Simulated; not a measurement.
BaSnO$_{3}$ (cubic perovskite): measured values beside static-lattice DFT from the program (plane waves, PAW), each functional on its own relaxed cell.

Basis and source of the measured values:
- a, V: temperature not stated; as given in Woong-Jhae Lee, Hyung Joon Kim, Jeonghun Kang et al., Annual Review of Materials Research (2017), arXiv:1707.09778
- gap: indirect, from the absorption edge of a single crystal; temperature not stated; as given in Hyung Joon Kim, Useong Kim, Tai Hoon Kim et al., Physical Review B (2012), arXiv:1207.0764
- ε∞: temperature not stated; as given in Jiangang He, Cesare Franchini, Journal of Physics Condensed Matter (2017), arXiv:1706.08159

```json
[
 {"quantity": "a (Å)", "measured": "4.116", "HSE06": "4.121", "PBE": "4.176"},
 {"quantity": "V (Å³/atom)", "measured": "13.95", "HSE06": "14.00", "PBE": "14.57"},
 {"quantity": "gap (eV)", "measured": "2.95", "HSE06": "2.61", "PBE": "0.48"},
 {"quantity": "ε∞", "measured": "3.30", "HSE06": "–", "PBE": "5.21"},
 {"quantity": "gap with spin–orbit coupling (eV)", "measured": "2.95", "HSE06": "2.61", "PBE": "0.48"}
]
```

Where the basis is not the static lattice, differences also hold thermal and zero-point effects, which the calculations leave out.

Unstable at this level: BaSnO3, cubic perovskite with PBE. All cells were relaxed under the symmetry of their starts (and spin orders); stability against distortions was not tested throughout. Spin–orbit coupling is left out wherever it is not named.

Potentials: the later of the program's two PAW sets.

The program is a plane-wave DFT code.
